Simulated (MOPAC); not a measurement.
**C3H7F (1-fluoropropane) at MNDO**

Aim: a structure relaxation of C3H7F (1-fluoropropane). 

Program for the calculation: MOPAC 23.2.5.

2 further runs of the same task are left out: 2 set aside as unsound or not needed.

**Measured values to compare with.**

From CRC Handbook of Chemistry and Physics, for the gas at 298.15 K: heat of formation -68.3 kcal/mol.

The runs below are set against these values where they give the same quantity.

## (1) The system as given

The species is C3H7F (11 atoms), meant as a singlet with charge 0. As SMILES, `CCCF`. All atoms were displaced at random from a relaxed shape. The run starts from this shape.

Bond lengths: C1–C2 1.519 Å, C2–C3 1.494 Å, C3–F4 1.371 Å, C1–H5 1.076 Å, C1–H6 1.103 Å, C1–H7 1.114 Å, C2–H8 1.105 Å, C2–H9 1.085 Å, C3–H10 1.088 Å, C3–H11 1.132 Å. Some angles: C1–C2–C3 112.8°, C2–C3–F4 111.3°, C1–C2–H8 109.5°, C1–C2–H9 110.8°, C3–C2–H8 109.7°, C3–C2–H9 108.8°, C2–C1–H5 111.2°, C2–C1–H6 111.4°, C2–C1–H7 110.4°, C2–C3–H10 112.5°.

## (2) A structure relaxation at MNDO

mol.mop reads:

```
MNDO PRECISE GRADIENTS DISP CYCLES=300 GNORM=0.05 EF AUX(PRECISION=9) THREADS=1
optimise of C3H7F

C     -0.294955 +1     1.242505 +1    -0.158435 +1
C      0.473761 +1    -0.045891 +1    -0.395743 +1
C      0.003927 +1    -1.167573 +1     0.472126 +1
F     -1.304788 +1    -1.483198 +1     0.212781 +1
H     -1.348933 +1     1.103697 +1    -0.326345 +1
H      0.064215 +1     2.052888 +1    -0.815344 +1
H     -0.171126 +1     1.579351 +1     0.896464 +1
H      0.389210 +1    -0.336201 +1    -1.458762 +1
H      1.535197 +1     0.102579 +1    -0.229794 +1
H      0.055310 +1    -0.924686 +1     1.531300 +1
H      0.622184 +1    -2.097070 +1     0.284132 +1
```

Launch:

```bash
$ mopac mol.mop
```

mol.out:

```text
MOPAC v23.2.5
MNDO CALCULATION RESULTS
[...]
 *  GNORM      - EXIT WHEN GRADIENT NORM DROPS BELOW 0.050
[...]
           Empirical Formula: C3 H7 F  =    11 atoms
      MOLECULAR POINT GROUP   :   C1
[...]
 CYCLE:     1 TIME:   0.000 TIME LEFT:  2.00D  GRAD.:   104.360 HEAT: -64.92033
[...]
 CYCLE:    33 TIME:   0.000 TIME LEFT:  2.00D  GRAD.:     0.046 HEAT: -70.05241
[...]
     SCF FIELD WAS ACHIEVED
[...]
                              SUM =        -70.05241 KCAL/MOL = FINAL HEAT OF FORMATION
          TOTAL ENERGY            =       -963.43341 EV
          ELECTRONIC ENERGY       =      -2740.00759 EV
          CORE-CORE REPULSION     =       1776.57418 EV
          COSMO AREA              =        104.69 SQUARE ANGSTROMS
          COSMO VOLUME            =         88.84 CUBIC ANGSTROMS
          GRADIENT NORM           =          0.04612          =       0.01391 PER ATOM
          IONIZATION POTENTIAL    =         12.363053 EV
          HOMO LUMO ENERGIES (EV) =        -12.363  3.075
          NO. OF FILLED LEVELS    =         13
          MOLECULAR WEIGHT        =         62.0867         POINT GROUP:  C1
[...]
                             CARTESIAN COORDINATES
   1    C       -0.262211528     1.319354442    -0.167192968
   2    C        0.434566102    -0.020684931    -0.407331256
   3    C       -0.032062024    -1.210115479     0.480534764
   4    F       -1.300190469    -1.608238872     0.233382662
   5    H       -1.343165407     1.273966284    -0.407331908
   6    H        0.190306391     2.101962891    -0.810634258
   7    H       -0.159841529     1.652804316     0.885466039
   8    H        0.327990469    -0.299862174    -1.480071859
   9    H        1.526834465     0.104708079    -0.225548497
  10    H        0.067142584    -0.940463787     1.565714494
  11    H        0.663337217    -2.075123934     0.305821884
           Empirical Formula: C3 H7 F  =    11 atoms
[...]
              NET ATOMIC CHARGES AND DIPOLE CONTRIBUTIONS
  ATOM NO.   TYPE          CHARGE      No. of ELECS.   s-Pop       p-Pop
    1          C           0.030071        3.9699     1.21941     2.75051
    2          C          -0.056260        4.0563     1.22639     2.82987
    3          C           0.224665        3.7753     1.20988     2.56545
    4          F          -0.242157        7.2422     1.88795     5.35420
    5          H           0.006813        0.9932     0.99319
    6          H          -0.002339        1.0023     1.00234
    7          H          -0.003817        1.0038     1.00382
    8          H           0.021386        0.9786     0.97861
    9          H           0.013256        0.9867     0.98674
   10          H           0.005148        0.9949     0.99485
   11          H           0.003236        0.9968     0.99676
 DIPOLE           X         Y         Z       TOTAL
 POINT-CHG.     1.422     0.669     0.190     1.583
 HYBRID         0.249     0.021     0.021     0.251
 SUM            1.671     0.690     0.211     1.820
[...]
 * JOB ENDED NORMALLY *
[...]
```

Wall time 0.1 s (1 thread of Arm Neoverse N1, shared host).

Step by step:

| step | energy from the first frame kept (eV) | largest force (eV/Å) |
| --- | --- | --- |
| 0 | 0.0000 | 3.1507 |
| 2 | -0.0930 | 1.8084 |
| 4 | -0.1815 | 0.6297 |
| 6 | -0.1915 | 0.6395 |
| 8 | -0.2018 | 0.5277 |
| 10 | -0.2119 | 0.2764 |
| 12 | -0.2158 | 0.4005 |
| 14 | -0.2193 | 0.0858 |
| 16 | -0.2204 | 0.0492 |
| 18 | -0.2206 | 0.0275 |
| 20 | -0.2209 | 0.0356 |
| 22 | -0.2212 | 0.0229 |
| 24 | -0.2216 | 0.0425 |
| 26 | -0.2222 | 0.0348 |
| 28 | -0.2225 | 0.0212 |
| 30 | -0.2225 | 0.0040 |
| 32 | -0.2225 | 0.0011 |

After the run. Bond lengths: C1–C2 1.529 Å, C2–C3 1.556 Å, C3–F4 1.352 Å, C1–H5 1.108 Å, C1–H6 1.110 Å, C1–H7 1.109 Å, C2–H8 1.114 Å, C2–H9 1.114 Å, C3–H10 1.123 Å, C3–H11 1.124 Å. Some angles: C1–C2–C3 116.3°, C2–C3–F4 113.7°, C1–C2–H8 109.1°, C1–C2–H9 108.8°, C3–C2–H8 109.2°, C3–C2–H9 106.7°, C2–C1–H5 112.0°, C2–C1–H6 109.9°, C2–C1–H7 111.7°, C2–C3–H10 110.0°.

## (3) Results

Level: MNDO.

```
               quantity           value
total energy at the end    -35.40552 Eh
          dipole moment          1.82 D
            HOMO energy       -12.36 eV
            LUMO energy         3.08 eV
          HOMO–LUMO gap        15.44 eV
      heat of formation  -70.1 kcal/mol
```

What this shows: At the final geometry: Bond lengths: C1–C2 1.529 Å, C2–C3 1.556 Å, C3–F4 1.352 Å, C1–H5 1.108 Å, C1–H6 1.110 Å, C1–H7 1.109 Å, C2–H8 1.114 Å, C2–H9 1.114 Å, C3–H10 1.123 Å, C3–H11 1.124 Å. Some angles: C1–C2–C3 116.3°, C2–C3–F4 113.7°, C1–C2–H8 109.1°, C1–C2–H9 108.8°, C3–C2–H8 109.2°, C3–C2–H9 106.7°, C2–C1–H5 112.0°, C2–C1–H6 109.9°, C2–C1–H7 111.7°, C2–C3–H10 110.0°. The optimisation took 32 steps and changed the energy by -0.223 eV. The measured heat of formation at 298 K is -68.3 kcal/mol (CRC Handbook of Chemistry and Physics); the method is off by -1.7 kcal/mol.
